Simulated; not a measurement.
Task: CdSe (zinc blende, space group No. 216) is relaxed with the unnamed program at the PBE level (PAW). What lattice parameters of the conventional cell result?

Result: a = 6.196 Å.

Task: Is it a metal or does it have a gap at this level?

Result: A gap of 0.49 eV, direct.

Measured, for comparison: gap (eV) 1.77 [0 K or low temperature; as given in arXiv:1206.3780] against 0.49 (no spin–orbit coupling); a (Å) 6.077 [room temperature; as given in arXiv:1206.3780] against 6.196. The calculation is for a static lattice.

Space group F-43m (zinc blende). Symmetry was held in the PBE relaxation. Spin–orbit coupling is left out wherever it is not named.

Potentials: the later of the program's two PAW sets.
